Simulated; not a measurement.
# MgHO (doublet): one geometry, many settings at scale of all distances = 2.387

Aim: run MgHO (doublet) at one geometry under a spread of methods and options, and see what each costs and gives.

Method: the settings change from run to run; program: unnamed code, Gaussian basis.

28 further runs of the same task are left out: 8 for a known fault of the program, 20 that didn't finish.

## 1. What is computed

The geometry derives from a PBE0/def2-TZVP stationary point (not a proven minimum). All distances are scaled together.

3 atoms, charge 0, spin multiplicity 2.

Atoms are counted from 1 here; the program's logs count them from 0.

No contacts short enough for the rule that draws bonds.

## 2. CASSCF(1,2)/def2-SVP

in.yaml reads:

```yaml
crystal:
  periodic: [false, false, false]
  atoms:
    - {symbol: O, position_ang: [0.000000, 0.000000, 0.652844]}
    - {symbol: Mg, position_ang: [0.000000, 0.000000, -3.568088]}
    - {symbol: H, position_ang: [0.000000, 0.000000, 2.915243]}
basis:
  gaussian: {orbitals: def2-SVP, point_charges: [{charge: 0.50, position_ang: [3.212, -0.622, -0.154]}]}
magnetization: {spin_polarized: false, initial_magnetization: 1}
correlation: {active_space: {window: {electrons: 1, orbitals: 2}}}
output: {forces: true}
```

Run with:

```bash
dft run in.yaml --threads 1 --pin off --events-out ev --progress --plain --max-ram 2393MiB
```

The program printed:

```text
Functional definition: HF
  name "HF"
  cite "Fock, Z. Phys. 61, 126 (1930) doi:10.1007/BF01340294"
  parent pbe
  exchange = exact_x
  correlation = 0
324 factors; integrals over basis functions are off by at most 1.2e-3 eV
mean field evaluation 1: about -7454.4833 eV, gradient 6.4e1 eV
mean field evaluation 2: about -7454.4860 eV, gradient 6.4e1 eV
mean field evaluation 4: about -7447.1282 eV, gradient 6.7e1 eV
mean field evaluation 8: about -7472.2734 eV, gradient 5.1e0 eV
mean field evaluation 16: about -7473.1215 eV, gradient 1.4e-6 eV
mean field evaluation 32: about -7472.9724 eV, gradient 2.8e0 eV
mean field evaluation 64: about -7472.9266 eV, gradient 5.0e-1 eV
mean field evaluation 96: about -7463.8008 eV, gradient 1.4e1 eV
mean field evaluation 128: about -7465.9876 eV, gradient 8.1e0 eV
mean field evaluation 160: about -7456.6316 eV, gradient 6.7e1 eV
mean field -7473.12147610 eV, -274.6321487831 hartree, gradient 1.2e-6 eV, S^2 0.750000; 10 other end points of the search recorded, 0 dependent functions left out
reference -7473.12147610 eV, -274.6321487831 hartree; 11, 10 occupied and 26, 27 virtual orbitals, 324 factors
state -7473.12147610 eV, -274.6321487831 hartree
the calculation of the forces begins
Total energy: -7473.12147610 eV, -274.6321487831 hartree
Atom 0 at     0.000000     0.000000     0.652844 Å, force     0.055027    -0.010656     0.028857 eV/Å
Atom 1 at     0.000000     0.000000    -3.568088 Å, force     0.021347    -0.004134     0.087188 eV/Å
Atom 2 at     0.000000     0.000000     2.915243 Å, force     0.003198    -0.000619    -0.110234 eV/Å
Dipole moment:    -0.186703     0.036155    -0.231088 e Å
```

Run time: 1.9 s. Hardware: 1 thread of Arm Neoverse V1, shared host.

From the report: 2 determinants; active occupations 1.00, 0.00. With so small a space the active step adds no correlation: the energy is the mean field's.

## 3. MP2 on UHF/6-31G

in.yaml reads:

```yaml
crystal:
  periodic: [false, false, false]
  atoms:
    - {symbol: O, position_ang: [0.000000, 0.000000, 0.652844]}
    - {symbol: Mg, position_ang: [0.000000, 0.000000, -3.568088]}
    - {symbol: H, position_ang: [0.000000, 0.000000, 2.915243]}
basis:
  gaussian: {orbitals: 6-31G}
magnetization: {spin_polarized: true, initial_magnetization: 1}
correlation: {method: mp2, electrons: outside_noble_gas}
scf: {lower_state_search: full}
output: {forces: true}
```

Launched as before.

The program printed, shortened:

```text
Functional definition: HF
  name "HF"
  cite "Fock, Z. Phys. 61, 126 (1930) doi:10.1007/BF01340294"
  parent pbe
[...]
242 factors; integrals over basis functions are off by at most 3.2e-4 eV
[...]
mean field -7479.70643346 eV, -274.8741415027 hartree, gradient 6.3e-7 eV, S^2 1.719358; 29 other end points of the search recorded, 0 dependent functions left out
6 core orbitals not correlated: weight in the atoms' cores, before any rotation towards them, 1.000 or more for the frozen orbitals, at most 0.000 for the correlated occupied ones
reference -7479.70643346 eV, -274.8741415027 hartree; 5, 4 occupied and 13, 14 virtual orbitals, 242 factors
second order -1.88146999 eV of doubles, -0.00000000 eV of singles
[...]
Total energy: -7481.58790345 eV, -274.9432842495 hartree
Atom 0 at     0.000000     0.000000     0.652844 Å, force    -0.000000     0.000000     0.152614 eV/Å
Atom 1 at     0.000000     0.000000    -3.568088 Å, force    -0.000000     0.000000    -0.009560 eV/Å
Atom 2 at     0.000000     0.000000     2.915243 Å, force     0.000000    -0.000000    -0.143054 eV/Å
Dipole moment:    -0.000000    -0.000000     0.029800 e Å
```

Wall time 1.3 s (1 thread of Arm Neoverse V1, shared host).

From the report: ⟨S²⟩ of the determinant 1.719 (pure doublet: 0.75). The determinant is far from a pure spin state, so its energy mixes those of several spin states (harmless only where they are near-degenerate, as at dissociation).

## 4. CCSDT(Q)/B on UHF/6-31G

in.yaml, as its differences from that of step 3:

```diff
@@ -9,4 +9,3 @@
 magnetization: {spin_polarized: true, initial_magnetization: 1}
-correlation: {method: mp2, electrons: outside_noble_gas}
-scf: {lower_state_search: full}
-output: {forces: true}
+correlation: {method: ccsdt_q_b, electrons: outside_noble_gas}
+scf: {lower_state_search: off}
```

Same command.

The program printed, shortened:

```text
Functional definition: HF
  name "HF"
  cite "Fock, Z. Phys. 61, 126 (1930) doi:10.1007/BF01340294"
  parent pbe
[...]
409 factors; integrals over basis functions are off by at most 2.1e-7 eV
[...]
mean field -7479.70646993 eV, -274.8741428427 hartree, gradient 6.3e-7 eV, S^2 1.719352; 0 other end points of the search recorded, 0 dependent functions left out
6 core orbitals not correlated: weight in the atoms' cores, before any rotation towards them, 1.000 or more for the frozen orbitals, at most 0.000 for the correlated occupied ones
reference -7479.70646993 eV, -274.8741428427 hartree; 5, 4 occupied and 13, 14 virtual orbitals, 409 factors
second order -1.88152412 eV of doubles, -0.00000000 eV of singles
cycle   1  -2.26271095 eV  change   -3.8e-1 eV  update   7.8e-2
[...]
cycle  43  -2.62644600 eV  change    7.8e-8 eV  update   7.3e-7
perturbative correction -0.00459026 eV, -0.0001686889 hartree
Total energy: -7482.33750619 eV, -274.9708316418 hartree
Checks for a lower state left out: stability, starts, cluster_reference, orbital_swaps, neighbouring_geometries, increment
```

It took 3.8 s on 1 thread of Arm Neoverse V1, shared host.

From the report: ⟨S²⟩ of the determinant 1.719 (pure doublet: 0.75); correlation -2.6310 eV; T1 0.042; largest double amplitude 0.43. The determinant is far from a pure spin state, so its energy mixes those of several spin states (harmless only where they are near-degenerate, as at dissociation).

## 5. CCSD(T) on ROHF/6-31G

in.yaml reads:

```yaml
crystal:
  periodic: [false, false, false]
  atoms:
    - {symbol: O, position_ang: [0.000000, 0.000000, 0.652844]}
    - {symbol: Mg, position_ang: [0.000000, 0.000000, -3.568088]}
    - {symbol: H, position_ang: [0.000000, 0.000000, 2.915243]}
basis:
  gaussian: {orbitals: 6-31G}
magnetization: {spin_polarized: false, initial_magnetization: 1}
correlation: {method: ccsd_t, electrons: valence, diis_vectors: 4}
accuracy: high
```

Same command.

The program printed, shortened:

```text
Functional definition: HF
  name "HF"
  cite "Fock, Z. Phys. 61, 126 (1930) doi:10.1007/BF01340294"
  parent pbe
[...]
434 factors; integrals over basis functions are off by at most 2.8e-9 eV
[...]
mean field -7476.35193910 eV, -274.7508661085 hartree, gradient 3.4e-8 eV, S^2 0.750000; 14 other end points of the search recorded, 0 dependent functions left out
[...]
determinant -7476.35193910 eV, -274.7508661085 hartree, with singles and doubles -7479.66780138 eV, -274.8727217999 hartree
determinant -7476.16951375 eV, -274.7441621004 hartree, with singles and doubles -7479.55362527 eV, -274.8685259051 hartree
determinant -7475.36785989 eV, -274.7147018647 hartree, with singles and doubles -7481.44713911 eV, -274.9381112553 hartree
determinant -7475.36785989 eV, -274.7147018647 hartree, with singles and doubles -7481.44713919 eV, -274.9381112581 hartree
[...]
determinant -7474.77023868 eV, -274.6927396904 hartree, with singles and doubles -7482.03957804 eV, -274.9598829842 hartree
determinant -7474.77023868 eV, -274.6927396904 hartree, with singles and doubles -7482.24224281 eV, -274.9673307773 hartree
unrestricted determinant -7479.70646996 eV, -274.8741428440 hartree, S^2 1.7194
2 core orbitals not correlated: weight in the atoms' cores, before any rotation towards them, 1.000 or more for the frozen orbitals, at most 0.000 for the correlated occupied ones
reference -7475.36785989 eV, -274.7147018647 hartree; 9, 8 occupied and 13, 14 virtual orbitals, 434 factors
second order -4.82711109 eV of doubles, -0.02394228 eV of singles
cycle   1  -6.87047157 eV  change   -5.6e-7 eV  update   2.5e-6
[...]
cycle  40  -6.87046955 eV  change  -1.1e-10 eV  update  6.7e-10
perturbative correction -0.15887340 eV, -0.0058384897 hartree
WARN: these amplitudes may be one of several solutions (largest doubles amplitude 0.43, level shift 7.15 eV)
Total energy: -7482.39720284 eV, -274.9730254533 hartree
```

Run time: 5.5 s. Hardware: 1 thread of Arm Neoverse V1, shared host.

From the report: correlation -7.0293 eV; T1 0.108; largest double amplitude 0.43. The report flags that the cluster equations may have other roots.

## 6. BCCD(T) on ROHF/6-31G

in.yaml, as its differences from that of step 5:

```diff
@@ -9,3 +9,4 @@
 magnetization: {spin_polarized: false, initial_magnetization: 1}
-correlation: {method: ccsd_t, electrons: valence, diis_vectors: 4}
-accuracy: high
+correlation: {method: bccd_t, electrons: all}
+scf: {omitted_lower_state_checks: [cluster_reference]}
+output: {forces: true}
```

Same command.

The program printed, shortened:

```text
Functional definition: HF
  name "HF"
  cite "Fock, Z. Phys. 61, 126 (1930) doi:10.1007/BF01340294"
  parent pbe
[...]
242 factors; integrals over basis functions are off by at most 3.2e-4 eV
[...]
mean field -7476.35190446 eV, -274.7508648354 hartree, gradient 7.5e-6 eV, S^2 0.750000; 14 other end points of the search recorded, 0 dependent functions left out
reference -7476.35190446 eV, -274.7508648354 hartree; 11, 10 occupied and 13, 14 virtual orbitals, 242 factors
second order -2.46700355 eV of doubles, -0.00024813 eV of singles
cycle   1  -2.96374236 eV  change   -5.0e-1 eV  update   8.7e-2
[...]
cycle  11  -3.48403541 eV  change    1.4e-8 eV  update   7.5e-8
perturbative correction -0.12898619 eV, -0.0047401549 hartree
WARN: in the space of 9 natural orbitals, full CI finds another state of this spin 2.361 eV below this run's state, or below the method's energy where it doesn't find this run's state
[...]
Total energy: -7479.96492606 eV, -274.8836409302 hartree
Atom 0 at     0.000000     0.000000     0.652844 Å, force     0.000000    -0.000000    -0.001115 eV/Å
Atom 1 at     0.000000     0.000000    -3.568088 Å, force    -0.000000     0.000000     0.040106 eV/Å
Atom 2 at     0.000000     0.000000     2.915243 Å, force    -0.000000     0.000000    -0.038991 eV/Å
Dipole moment:     0.000000    -0.000000    -0.000672 e Å
Checks for a lower state left out: cluster_reference
```

Wall time 12 s (1 thread of Arm Neoverse V1, shared host).

From the report: correlation -3.6130 eV; largest double amplitude 0.22. The report marks this result as in doubt.

## 7. CISDT/6-31G

in.yaml reads:

```yaml
crystal:
  periodic: [false, false, false]
  atoms:
    - {symbol: O, position_ang: [0.000000, 0.000000, 0.652844]}
    - {symbol: Mg, position_ang: [0.000000, 0.000000, -3.568088]}
    - {symbol: H, position_ang: [0.000000, 0.000000, 2.915243]}
basis:
  gaussian: {orbitals: 6-31G, fitting: {mean_field: def2-universal-jkfit}}
magnetization: {spin_polarized: false, initial_magnetization: 1}
correlation: {active_space: {ras: {orbitals: [4, 1, 13], electrons: 9, max_holes: 3, max_particles: 3}, fixed_orbitals: true}}
output: {forces: true}
```

The command is unchanged.

The program printed, shortened:

```text
Functional definition: HF
  name "HF"
  cite "Fock, Z. Phys. 61, 126 (1930) doi:10.1007/BF01340294"
  parent pbe
[...]
207 factors; integrals over basis functions are off by at most 1.7e-1 eV
[...]
mean field -7476.35092539 eV, -274.7508288554 hartree, gradient 1.8e-6 eV, S^2 0.750000; 14 other end points of the search recorded, 0 dependent functions left out
reference -7476.35092539 eV, -274.7508288554 hartree; 11, 10 occupied and 13, 14 virtual orbitals, 207 factors
state -7482.17237349 eV, -274.9647631273 hartree
[...]
Total energy: -7482.17237349 eV, -274.9647631273 hartree
Atom 0 at     0.000000     0.000000     0.652844 Å, force     0.000000    -0.000000     0.535681 eV/Å
Atom 1 at     0.000000     0.000000    -3.568088 Å, force     0.000000    -0.000000    -0.004616 eV/Å
Atom 2 at     0.000000     0.000000     2.915243 Å, force    -0.000000     0.000000    -0.531065 eV/Å
Dipole moment:    -0.000000     0.000000     0.051091 e Å
```

It took 6 s on 1 thread of Arm Neoverse V1, shared host.

From the report: 30,946 determinants.

(Part 1 of 2 ends here.)
